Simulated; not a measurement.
Property card for PtS

PtS:
```
CELL_PARAMETERS angstrom
      3.44630     0.00000     0.00000
      0.00000     3.44630     0.00000
      0.00000     0.00000     6.04593
ATOMIC_POSITIONS crystal
  Pt 0.50000 0.00000 0.50000
  Pt 0.00000 0.50000 0.00000
  S  0.00000 0.00000 0.75000
  S  0.00000 0.00000 0.25000
```

Space group P4_2/mmc (No. 131); conventional cell a = b = 3.4463 Å, c = 6.0459 Å, α = β = γ = 90.00°.

Method: DFT-LDA with PAW potentials. Geometry: relaxed at this level of theory. Other levels are named where they apply.

**Cell and energy**

```json
{
  "volume_per_atom": "17.95 Å³",
  "density": "10.51 g/cm³",
  "Formation energy from the elements (no fitted shifts)": "-0.49 eV/atom"
}
```

**Electronic structure**

```json
{
 "band_gap": "0.56 eV (direct)",
 "valence_band_maximum": "at M",
 "conduction_band_minimum": "at M",
 "electron_effective_mass": "0.80, 1.4, 1.4 mₑ (principal values)"
}
```

**Mechanics**

```json
{
 "Bulk modulus (Birch–Murnaghan fit)": "146 GPa",
 "Pressure derivative B′": "3.8",
 "Elastic constants (relaxed ions, GPa)": "C11 = 222, C12 = 71.5, C13 = 150, C33 = 346, C44 = 29.6, C66 = 12.1",
 "mechanical_stability": "stable (all eigenvalues of C positive)",
 "hill_bulk_and_shear_moduli": "159 and 34.9 GPa",
 "Young's modulus": "97.6 GPa",
 "Poisson's ratio": "0.40",
 "debye_temperature_from_the_elastic_constants": "235 K"
}
```

**Phonons**

```json
{
  "Highest zone-centre frequency (without LO–TO term)": "487 cm^-1",
  "zone_centre_stability": "no imaginary mode at Γ"
}
```

Measured values beside these (the calculation is for a static lattice, so differences also hold thermal and zero-point effects unless the basis says static lattice):

```tsv
quantity	measured	LDA	basis and source
gap (eV)	0.80	0.56 (no spin–orbit coupling)	room temperature; as given in M. J. van Setten, M. Giantomassi, X. Gonze et al., Physical review. B. (2017), arXiv:1709.07349
```

The first step of the workflow began from a Materials Project structure, measured or hypothetical; the Crystallography Open Database files this formula in space group No. 131, but the cells were not matched. Whether it is the stable phase at ambient conditions was not checked. The LDA relaxation kept the symmetry of its start. No spin polarisation was allowed. The references are the lowest solids computed at this level, not always the standard phases. Spin–orbit coupling is left out wherever it is not named.

Potentials: the later of the program's two PAW sets.
